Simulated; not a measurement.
**NH₃ (singlet): correlated methods under varied settings**

What do other methods and options give for NH₃ (singlet) at this geometry, and how long do they take?

Computed with an electronic-structure code, Gaussian basis. Level: the settings change from run to run.

14 further runs of the same task are left out: 4 that didn't finish, 10 set aside as unsound or not needed. Runs told in other sessions of the task aren't counted.

## Step 1: The geometry

The geometry is a PBE0/def2-TZVP stationary point (not a proven minimum).

4 atoms, charge 0, spin multiplicity 1.

Atoms are counted from 1 here; the program's logs count them from 0.

Bond lengths: N1–H2 1.012 Å, N1–H3 1.012 Å, N1–H4 1.012 Å. Angles: H2–N1–H3 107.1°, H2–N1–H4 107.1°, H3–N1–H4 107.1°.

## Step 2: BCCD(T) on RHF/x2c-TZVPPall

in.yaml

```yaml
crystal:
  periodic: [false, false, false]
  atoms:
    - {symbol: N, position_ang: [0.000346, -0.000071, -0.066679]}
    - {symbol: H, position_ang: [0.938533, 0.012953, 0.313733]}
    - {symbol: H, position_ang: [-0.482601, 0.808210, 0.305505]}
    - {symbol: H, position_ang: [-0.460745, -0.820176, 0.307354]}
basis:
  gaussian: {orbitals: x2c-TZVPPall}
magnetization: {spin_polarized: false}
correlation: {method: bccd_t, electrons: valence}
scf: {lower_state_search: full}
output: {forces: true}
```

Launch:

```console
dft run in.yaml --threads 1 --pin off --events-out ev --progress --plain --max-ram 2393MiB
```

Output, cut to the lines that bear on the results:

```text
Functional definition: HF
  name "HF"
  cite "Fock, Z. Phys. 61, 126 (1930) doi:10.1007/BF01340294"
  parent pbe
[...]
416 factors; integrals over basis functions are off by at most 1.1e-3 eV
[...]
mean field -1530.63653465 eV, -56.2498551455 hartree, gradient 4.0e-6 eV, S^2 0.000000; 0 other end points of the search recorded, 0 dependent functions left out
1 core orbitals not correlated: weight in the atoms' cores, before any rotation towards them, 1.000 or more for the frozen orbitals, at most 0.000 for the correlated occupied ones
reference -1530.63653465 eV, -56.2498551455 hartree; 4, 4 occupied and 68, 68 virtual orbitals, 416 factors
second order -6.39109637 eV of doubles, -0.00000000 eV of singles
cycle   1  -6.57957705 eV  change   -1.9e-1 eV  update   3.9e-2
[...]
cycle   9  -6.72510235 eV  change    3.9e-6 eV  update   3.2e-6
perturbative correction -0.21454735 eV, -0.0078844698 hartree
[...]
Total energy: -1537.57618434 eV, -56.5048825681 hartree
Relativity: scalar
Atom 0 at     0.000346    -0.000071    -0.066679 Å, force     0.000746    -0.000152    -0.142440 eV/Å
Atom 1 at     0.938533     0.012953     0.313733 Å, force    -0.043933    -0.000536     0.047252 eV/Å
Atom 2 at    -0.482601     0.808210     0.305505 Å, force     0.022102    -0.037482     0.047637 eV/Å
Atom 3 at    -0.460745    -0.820176     0.307354 Å, force     0.021086     0.038170     0.047551 eV/Å
Dipole moment:    -0.001718     0.000353     0.330775 e Å
```

Run time: 6.5 s. Hardware: 1 thread of Arm Neoverse N1, shared host; peak memory 0.26 GiB.

From the report: correlation -6.9396 eV; largest double amplitude 0.05.

## Step 3: HF/cc-pVDZ

Edit in.yaml of step 2 so:

```diff
@@ -8,6 +8,5 @@
 basis:
-  gaussian: {orbitals: x2c-TZVPPall}
+  gaussian: {orbitals: cc-pVDZ}
 magnetization: {spin_polarized: false}
-correlation: {method: bccd_t, electrons: valence}
-scf: {lower_state_search: full}
-output: {forces: true}
+hamiltonian: {xc: hf}
+output: {forces: true, orbitals: {seedname: orbitals}}
```

Same command.

Output, cut to the lines that bear on the results:

```text
Functional definition: HF
  name "HF"
  cite "Fock, Z. Phys. 61, 126 (1930) doi:10.1007/BF01340294"
  parent pbe
[...]
265 factors; integrals over basis functions are off by at most 1.3e-3 eV
[...]
mean field -1529.15903710 eV, -56.1955581123 hartree, gradient 1.1e-5 eV, S^2 0.000000; 0 other end points of the search recorded, 0 dependent functions left out
[...]
reference -1529.15903710 eV, -56.1955581123 hartree; 5, 5 occupied and 24, 24 virtual orbitals, 265 factors
Total energy: -1529.15903710 eV, -56.1955581123 hartree
Atom 0 at     0.000346    -0.000071    -0.066679 Å, force    -0.000245     0.000052     0.048420 eV/Å
Atom 1 at     0.938533     0.012953     0.313733 Å, force    -0.299792    -0.004044    -0.017695 eV/Å
Atom 2 at    -0.482601     0.808210     0.305505 Å, force     0.153504    -0.257698    -0.015068 eV/Å
Atom 3 at    -0.460745    -0.820176     0.307354 Å, force     0.146533     0.261690    -0.015658 eV/Å
Dipole moment:    -0.001807     0.000371     0.348033 e Å
```

Wall time 0.18 s (1 thread of Arm Neoverse N1, shared host).

## Step 4: MRCISD+Q(8,5)/def2-mTZVP

Edit in.yaml of step 3 so:

```diff
@@ -8,5 +8,3 @@
 basis:
-  gaussian: {orbitals: cc-pVDZ}
-magnetization: {spin_polarized: false}
-hamiltonian: {xc: hf}
-output: {forces: true, orbitals: {seedname: orbitals}}
+  gaussian: {orbitals: def2-mTZVP, point_charges: [{charge: -0.50, position_ang: [4.456, 0.546, -0.015]}]}
+correlation: {method: fic_mrcisd_q, electrons: outside_noble_gas, active_space: {window: {electrons: 8, orbitals: 5}}}
```

Same command.

Output, cut to the lines that bear on the results:

```text
Functional definition: HF
  name "HF"
  cite "Fock, Z. Phys. 61, 126 (1930) doi:10.1007/BF01340294"
  parent pbe
[...]
264 factors; integrals over basis functions are off by at most 1.0e-3 eV
[...]
mean field -1529.53818938 eV, -56.2094917014 hartree, gradient 2.3e-6 eV, S^2 0.000000; 0 other end points of the search recorded, 0 dependent functions left out
reference -1529.53818938 eV, -56.2094917014 hartree; 5, 5 occupied and 23, 23 virtual orbitals, 264 factors
state -1530.04884853 eV, -56.2282580790 hartree
contracted CI cycle   1: correlation 0.00000000 eV, 0.0000000000 hartree, residual 2.21e1 eV
contracted CI cycle   2: correlation -4.38476603 eV, -0.1611371796 hartree, residual 4.85e0 eV
contracted CI cycle   3: correlation -4.62087178 eV, -0.1698139057 hartree, residual 1.37e0 eV
contracted CI cycle   4: correlation -4.64486078 eV, -0.1706954851 hartree, residual 4.08e-1 eV
contracted CI cycle   5: correlation -4.64659433 eV, -0.1707591920 hartree, residual 1.06e-1 eV
contracted CI cycle   6: correlation -4.64672195 eV, -0.1707638819 hartree, residual 2.48e-2 eV
contracted CI cycle   7: correlation -4.64672952 eV, -0.1707641604 hartree, residual 6.45e-3 eV
contracted CI cycle   8: correlation -4.64673006 eV, -0.1707641801 hartree, residual 1.64e-3 eV
contracted CI cycle   9: correlation -4.64673010 eV, -0.1707641816 hartree, residual 5.01e-4 eV
state -1530.04884853 eV, -56.2282580790 hartree; corrected -1534.94736479 eV, -56.4082752312 hartree
Total energy: -1534.94736479 eV, -56.4082752312 hartree
```

Run time: 0.51 s. Hardware: 1 thread of Arm Neoverse N1, shared host.

From the report: 25 determinants; active occupations 2.00, 2.00, 2.00, 1.98, 0.02.

## Step 5: CCSDT(Q)/B on UHF/STO-3G

in.yaml

```yaml
crystal:
  periodic: [false, false, false]
  atoms:
    - {symbol: N, position_ang: [0.000346, -0.000071, -0.066679]}
    - {symbol: H, position_ang: [0.938533, 0.012953, 0.313733]}
    - {symbol: H, position_ang: [-0.482601, 0.808210, 0.305505]}
    - {symbol: H, position_ang: [-0.460745, -0.820176, 0.307354]}
basis:
  gaussian: {orbitals: STO-3G}
magnetization: {spin_polarized: true, initial_magnetization: 0}
correlation: {method: ccsdt_q_b, electrons: all}
scf: {lower_state_search: off}
```

Same command.

Output, cut to the lines that bear on the results:

```text
Functional definition: HF
  name "HF"
  cite "Fock, Z. Phys. 61, 126 (1930) doi:10.1007/BF01340294"
  parent pbe
[...]
108 factors; integrals over basis functions are off by at most 2.0e-8 eV
[...]
mean field -1508.97956374 eV, -55.4539761444 hartree, gradient 9.7e-7 eV, S^2 0.000000; 0 other end points of the search recorded, 0 dependent functions left out
reference -1508.97956374 eV, -55.4539761444 hartree; 5, 5 occupied and 3, 3 virtual orbitals, 108 factors
second order -1.28167470 eV of doubles, -0.00000000 eV of singles
cycle   1  -1.60654060 eV  change   -3.2e-1 eV  update   3.8e-2
[...]
cycle   8  -1.76717345 eV  change   -5.1e-7 eV  update   1.1e-6
perturbative correction -0.00097416 eV, -0.0000357996 hartree
Total energy: -1510.74771135 eV, -55.5189543704 hartree
Checks for a lower state left out: stability, starts, cluster_reference, orbital_swaps, neighbouring_geometries, increment
```

It took 2.4 s on 1 thread of Arm Neoverse N1, shared host.

From the report: ⟨S²⟩ of the determinant 0.000 (pure singlet: 0.00); correlation -1.7681 eV; T1 0.003; largest double amplitude 0.07.

## Step 6: BCCD on UHF/cc-pVDZ

Edit in.yaml of step 5 so:

```diff
@@ -8,5 +8,6 @@
 basis:
-  gaussian: {orbitals: STO-3G}
+  gaussian: {orbitals: cc-pVDZ, point_charges: [{charge: -0.50, position_ang: [4.305, -0.369, 0.558]}]}
 magnetization: {spin_polarized: true, initial_magnetization: 0}
-correlation: {method: ccsdt_q_b, electrons: all}
-scf: {lower_state_search: off}
+correlation: {method: bccd, electrons: outside_noble_gas}
+scf: {omitted_lower_state_checks: [cluster_reference]}
+output: {forces: true}
```

Launched as before.

Output, cut to the lines that bear on the results:

```text
Functional definition: HF
  name "HF"
  cite "Fock, Z. Phys. 61, 126 (1930) doi:10.1007/BF01340294"
  parent pbe
[...]
265 factors; integrals over basis functions are off by at most 1.3e-3 eV
[...]
mean field -1529.21566792 eV, -56.1976392564 hartree, gradient 3.7e-6 eV, S^2 0.000000; 0 other end points of the search recorded, 0 dependent functions left out
1 core orbitals not correlated: weight in the atoms' cores, before any rotation towards them, 1.000 or more for the frozen orbitals, at most 0.000 for the correlated occupied ones
reference -1529.21566792 eV, -56.1976392564 hartree; 4, 4 occupied and 24, 24 virtual orbitals, 265 factors
second order -5.06725714 eV of doubles, -0.00000000 eV of singles
cycle   1  -5.37422111 eV  change   -3.1e-1 eV  update   3.6e-2
[...]
cycle   9  -5.50500527 eV  change    1.2e-6 eV  update   1.8e-6
[...]
Total energy: -1534.72067319 eV, -56.3999444686 hartree
Atom 0 at     0.000346    -0.000071    -0.066679 Å, force    -0.066586     0.015962    -0.923490 eV/Å
Atom 1 at     0.938533     0.012953     0.313733 Å, force     0.411362    -0.016866     0.243437 eV/Å
Atom 2 at    -0.482601     0.808210     0.305505 Å, force    -0.161822     0.263482     0.331031 eV/Å
Atom 3 at    -0.460745    -0.820176     0.307354 Å, force    -0.140811    -0.268366     0.326008 eV/Å
Dipole moment:     0.038976    -0.002089     0.338776 e Å
Checks for a lower state left out: cluster_reference
```

Wall time 1.3 s (1 thread of Arm Neoverse N1, shared host).

From the report: ⟨S²⟩ of the determinant 0.000 (pure singlet: 0.00); correlation -5.5050 eV; largest double amplitude 0.05.

## Step 7: CASSCF(2,2)/STO-3G

in.yaml

```yaml
crystal:
  periodic: [false, false, false]
  atoms:
    - {symbol: N, position_ang: [0.000346, -0.000071, -0.066679]}
    - {symbol: H, position_ang: [0.938533, 0.012953, 0.313733]}
    - {symbol: H, position_ang: [-0.482601, 0.808210, 0.305505]}
    - {symbol: H, position_ang: [-0.460745, -0.820176, 0.307354]}
basis:
  gaussian: {orbitals: STO-3G}
correlation: {active_space: {window: {electrons: 2, orbitals: 2}, states: [{multiplicity: 1, weights: [1, 1, 0.5]}], root: 2}}
```

Same command.

Output:

```text
Functional definition: HF
  name "HF"
  cite "Fock, Z. Phys. 61, 126 (1930) doi:10.1007/BF01340294"
  parent pbe
  exchange = exact_x
  correlation = 0
108 factors; integrals over basis functions are off by at most 2.0e-8 eV
mean field evaluation 1: about -1508.5535 eV, gradient 1.1e1 eV
mean field evaluation 2: about -1508.5843 eV, gradient 1.1e1 eV
mean field evaluation 4: about -1508.9777 eV, gradient 5.5e-1 eV
mean field evaluation 8: about -1508.9796 eV, gradient 1.3e-6 eV
mean field -1508.97956374 eV, -55.4539761444 hartree, gradient 1.4e-6 eV, S^2 0.000000; 0 other end points of the search recorded, 0 dependent functions left out
reference -1508.97956374 eV, -55.4539761444 hartree; 5, 5 occupied and 3, 3 virtual orbitals, 108 factors
state -1508.70600644 eV, -55.4439230990 hartree
state -1493.80597244 eV, -54.8963569491 hartree
state -1473.50127032 eV, -54.1501729093 hartree
Total energy: -1473.50127032 eV, -54.1501729093 hartree
```

It took 0.09 s on 1 thread of Arm Neoverse N1, shared host.

From the report: 4 determinants; active occupations (of the averaged states) 1.20, 0.80.

## Step 8: MRCISD+Q(relaxed)(8,6)/cc-pVDZ

Edit in.yaml of step 7 so:

```diff
@@ -8,3 +8,4 @@
 basis:
-  gaussian: {orbitals: STO-3G}
-correlation: {active_space: {window: {electrons: 2, orbitals: 2}, states: [{multiplicity: 1, weights: [1, 1, 0.5]}], root: 2}}
+  gaussian: {orbitals: cc-pVDZ, fitting: {mean_field: def2-universal-jkfit}}
+correlation: {method: fic_mrcisd_q_relaxed, electrons: outside_noble_gas, active_space: {window: {electrons: 8, orbitals: 6}, states: [{multiplicity: 1, weights: [0.5, 1, 1]}, {multiplicity: 3, weights: [1]}]}}
+scf: {lower_state_search: off}
```

Same command.

Output, cut to the lines that bear on the results:

```text
Functional definition: HF
  name "HF"
  cite "Fock, Z. Phys. 61, 126 (1930) doi:10.1007/BF01340294"
  parent pbe
[...]
131 factors; integrals over basis functions are off by at most 2.2e-1 eV
[...]
mean field -1529.15870649 eV, -56.1955459627 hartree, gradient 1.7e-6 eV, S^2 0.000000; 0 other end points of the search recorded, 0 dependent functions left out
reference -1529.15870649 eV, -56.1955459627 hartree; 5, 5 occupied and 24, 24 virtual orbitals, 131 factors
state -1528.77925924 eV, -56.1816015333 hartree
state -1522.17735151 eV, -55.9389858990 hartree
state -1520.00223821 eV, -55.8590519599 hartree
contracted CI cycle   1: correlation -0.00000000 eV, -0.0000000000 hartree, residual 2.32e1 eV
contracted CI cycle   2: correlation -5.13402482 eV, -0.1886719322 hartree, residual 6.33e0 eV
contracted CI cycle   3: correlation -5.57030244 eV, -0.2047048391 hartree, residual 1.97e0 eV
[...]
contracted CI cycle   4: correlation -4.71605633 eV, -0.1733118736 hartree, residual 2.53e-1 eV
contracted CI cycle   5: correlation -4.71711008 eV, -0.1733505982 hartree, residual 9.67e-2 eV
contracted CI cycle   6: correlation -4.71729356 eV, -0.1733573410 hartree, residual 4.13e-2 eV
contracted CI cycle   7: correlation -4.71732971 eV, -0.1733586693 hartree, residual 1.93e-2 eV
contracted CI cycle   8: correlation -4.71733605 eV, -0.1733589021 hartree, residual 6.93e-3 eV
contracted CI cycle   9: correlation -4.71733675 eV, -0.1733589279 hartree, residual 2.20e-3 eV
contracted CI cycle  10: correlation -4.71733681 eV, -0.1733589303 hartree, residual 6.14e-4 eV
contracted CI cycle  11: correlation -4.71733682 eV, -0.1733589305 hartree, residual 2.04e-4 eV
state -1522.77674478 eV, -55.9610131956 hartree; corrected -1527.77624258 eV, -56.1447413510 hartree
Total energy: -1527.81738779 eV, -56.1462534094 hartree
Checks for a lower state left out: stability, starts, cluster_reference, orbital_swaps, neighbouring_geometries, increment
```

It took 2.9 s on 1 thread of Arm Neoverse N1, shared host.

From the report: 225 determinants; active occupations (of the averaged states) 2.00, 2.00, 1.99, 1.14, 0.57, 0.30.

## Step 9: HF/def2-mTZVP

in.yaml

```yaml
crystal:
  periodic: [false, false, false]
  atoms:
    - {symbol: N, position_ang: [0.000346, -0.000071, -0.066679]}
    - {symbol: H, position_ang: [0.938533, 0.012953, 0.313733]}
    - {symbol: H, position_ang: [-0.482601, 0.808210, 0.305505]}
    - {symbol: H, position_ang: [-0.460745, -0.820176, 0.307354]}
basis:
  gaussian: {orbitals: def2-mTZVP}
magnetization: {spin_polarized: true, initial_magnetization: 0}
hamiltonian: {xc: hf}
output: {orbitals: {seedname: orbitals}}
```

The command is unchanged.

Output:

```text
Functional definition: HF
  name "HF"
  cite "Fock, Z. Phys. 61, 126 (1930) doi:10.1007/BF01340294"
  parent pbe
  exchange = exact_x
  correlation = 0
264 factors; integrals over basis functions are off by at most 1.0e-3 eV
mean field evaluation 1: about -1527.6717 eV, gradient 2.2e1 eV
mean field evaluation 2: about -1527.6720 eV, gradient 2.2e1 eV
mean field evaluation 4: about -1529.4880 eV, gradient 1.1e0 eV
mean field evaluation 8: about -1529.4979 eV, gradient 4.5e-4 eV
mean field -1529.49794487 eV, -56.2080127430 hartree, gradient 1.2e-5 eV, S^2 0.000000; 0 other end points of the search recorded, 0 dependent functions left out
reference -1529.49794487 eV, -56.2080127430 hartree; 5, 5 occupied and 23, 23 virtual orbitals, 264 factors
Total energy: -1529.49794487 eV, -56.2080127430 hartree
```

It took 0.15 s on 1 thread of Arm Neoverse N1, shared host.

From the report: ⟨S²⟩ of the determinant 0.000 (pure singlet: 0.00).

## Step 10: CASCI(8,7)/cc-pVDZ

Edit in.yaml of step 9 so:

```diff
@@ -8,5 +8,5 @@
 basis:
-  gaussian: {orbitals: def2-mTZVP}
-magnetization: {spin_polarized: true, initial_magnetization: 0}
-hamiltonian: {xc: hf}
-output: {orbitals: {seedname: orbitals}}
+  gaussian: {orbitals: cc-pVDZ}
+correlation: {active_space: {window: {electrons: 8, orbitals: 7}, fixed_orbitals: true, states: [{multiplicity: 1, weights: [0.5, 1]}]}}
+scf: {lower_state_search: off}
+output: {forces: true}
```

The command is unchanged.

Output, cut to the lines that bear on the results:

```text
Functional definition: HF
  name "HF"
  cite "Fock, Z. Phys. 61, 126 (1930) doi:10.1007/BF01340294"
  parent pbe
[...]
541 factors; integrals over basis functions are off by at most 1.2e-7 eV
[...]
mean field -1529.15904833 eV, -56.1955585247 hartree, gradient 5.1e-6 eV, S^2 0.000000; 0 other end points of the search recorded, 0 dependent functions left out
reference -1529.15904833 eV, -56.1955585247 hartree; 5, 5 occupied and 24, 24 virtual orbitals, 541 factors
state -1529.45573632 eV, -56.2064616074 hartree
state -1521.38161966 eV, -55.9097432929 hartree
[...]
Total energy: -1524.07299188 eV, -56.0086493977 hartree
Atom 0 at     0.000346    -0.000071    -0.066679 Å, force    -0.003410     0.000701     0.657582 eV/Å
Atom 1 at     0.938533     0.012953     0.313733 Å, force     1.892986     0.025170    -0.209398 eV/Å
Atom 2 at    -0.482601     0.808210     0.305505 Å, force    -0.966779     1.625481    -0.225953 eV/Å
Atom 3 at    -0.460745    -0.820176     0.307354 Å, force    -0.922797    -1.651351    -0.222232 eV/Å
Dipole moment:    -0.000221     0.000045     0.042604 e Å
Checks for a lower state left out: starts, cluster_reference, orbital_swaps, neighbouring_geometries, increment
```

It took 0.39 s on 1 thread of Arm Neoverse N1, shared host.

From the report: 625 determinants; active occupations (of the averaged states) 2.00, 1.99, 1.99, 1.34, 0.67, 0.01, 0.01.

## Step 11: The runs in one table

Where basis and cores are those of an earlier RCCSDTQ/cc-pVDZ run (-1534.7886 eV), and the records show the same count of frozen orbitals and kind of state, the miss against it is given; a blank cell means that this couldn't be shown.

```tsv
level	correlated	functions	energy (eV)	from RCCSDTQ (meV)	time
BCCD(T) on RHF/x2c-TZVPPall	valence	73	-1537.5762		6.5 s
HF/cc-pVDZ		29	-1529.1590	5629.5	0.18 s
MRCISD+Q(8,5)/def2-mTZVP (beside a point charge)	outside noble gas	28	-1534.9474		0.51 s
CCSDT(Q)/B on UHF/STO-3G	all	8	-1510.7477		2.4 s
BCCD on UHF/cc-pVDZ (beside a point charge)	outside noble gas	29	-1534.7207		1.3 s
CASSCF(2,2)/STO-3G (excited root 2 of an average)		8	-1473.5013		0.09 s
MRCISD+Q(relaxed)(8,6)/cc-pVDZ (mean of several states)	outside noble gas	29	-1527.8174		2.9 s
HF/def2-mTZVP		28	-1529.4979		0.15 s
CASCI(8,7)/cc-pVDZ (mean of several states)		29	-1524.0730		0.39 s
```

## Step 12: Results

| quantity | value |
| --- | --- |
| runs | 9 |
| quickest | CASSCF(2,2)/STO-3G (excited root 2 of an average), 0.09 s |
| slowest | BCCD(T) on RHF/x2c-TZVPPall, 6.5 s |

What this shows: Total energies in different bases, with other cores or another treatment of relativity can't be set against each other. BCCD(T) on RHF/x2c-TZVPPall took 73 times as long as CASSCF(2,2)/STO-3G (excited root 2 of an average); the jobs differ in more than the method. Hartree-Fock, CASSCF and CASCI lack dynamic correlation by design.
